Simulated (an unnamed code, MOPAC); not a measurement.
# Lattice constant a of cubic BN: levels of theory against measurement

Reference value: 3.593 Å (measured, corrected for zero-point motion; as tabulated in Goldzak et al. (2022), arXiv:2208.04865).

```csv
level (code),value (Å),error (%)
PM7 semi-empirical Hartree-Fock (MOPAC),3.727,+3.73
PBE (unnamed code),3.625,+0.89
PBEsol-D3(BJ) (unnamed code),3.593,0.00
r²SCAN-D4 (unnamed code),3.603,+0.28
Hartree–Fock (unnamed code),3.599,+0.17
```

Once the reference is moved by up to 0.11 % (a margin picked here for doubts on the reference and the settings) and values within 0.10 % count as equal, the nearest can be PBEsol-D3(BJ) (0.00 %) or Hartree–Fock (+0.17 %). Farthest off among them: PM7 semi-empirical Hartree-Fock (MOPAC) (+3.73 %). Within 0.5 %: PBEsol-D3(BJ), r²SCAN-D4, Hartree–Fock.

PM7 semi-empirical Hartree-Fock (MOPAC): the method was fitted mainly to molecules. PM7 semi-empirical Hartree-Fock (MOPAC): the run uses a supercell at the zone centre in place of a k mesh. Cutoffs and k meshes differ between the levels. The unnamed code's density-functional and Hartree–Fock values are scalar-relativistic unless marked +SOC, with PAW data made under PBE.

Differences are worked out from the printed values.

The unnamed code is a program for electronic structure.
